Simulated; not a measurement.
An input:

Input:
```yaml
crystal:
  lattice:
    - [0.0, 2.8499263868, 2.8499263868]
    - [2.8499263868, 0.0, 2.8499263868]
    - [2.8499263868, 2.8499263868, 0.0]
  atoms:
    - { symbol: Ge, position: [0.5, 0.5, 0.5] }
    - { symbol: Ge, position: [0.75, 0.75, 0.75] }
kpoints:
  mp_grid: { grid: [12, 12, 12] }
  band_path:
    path:
      - [[0.0, 0.0, 0.0], [0.5, 0.0, 0.5], [0.625, 0.25, 0.625]]  # Γ-X-U
      - [[0.375, 0.375, 0.75], [0.0, 0.0, 0.0], [0.5, 0.5, 0.5], [0.5, 0.25, 0.75], [0.5, 0.0, 0.5]]  # K-Γ-L-W-X
    npoints: 18
basis: { xc_grid: 2 }
hamiltonian:
  xc: pbe
  dispersion: d3bj
  pseudopotentials: { kind: paw }
scf:
  n_extra_bands: 8
  convergence: { dr2_threshold: 0.0000000001 }
  occupations: { method: gaussian, width: 0.05 }
checkpoint: { write: metal.run }
output:
  forces: true
  stress: true
  eigenvalues: true
  cutoff_correction: 700 eV
  dos:
    e_range: [-15.0, 12.0]
    de: 0.05
    nscf_kmesh: { grid: [19, 19, 19] }
    projected: { site_lists: { cell: [Ge] } }
```

### Question
How many symmetry operations and irreducible k-points will the run report?

### Answer
48 operations, 72 of 1728 k-points.

### Question
With a cutoff of 420 eV, how many plane waves at Γ?

### Answer
893.

It took around 13 core-seconds (rough) on shared server cores.

Space group Fd-3m (diamond). The PBE+D3(BJ) relaxation kept the symmetry of its start. The measured gap is 0.79 eV (static lattice; measured zero-point renormalisation of 52 meV added back; as given in Anna Miglio, Véronique Brousseau-Couture, Emile Godbout et al., npj Computational Materials (2020), arXiv:2011.12765), which this level misses.

Potentials: the later of the program's two PAW sets.

The program is a plane-wave DFT code.
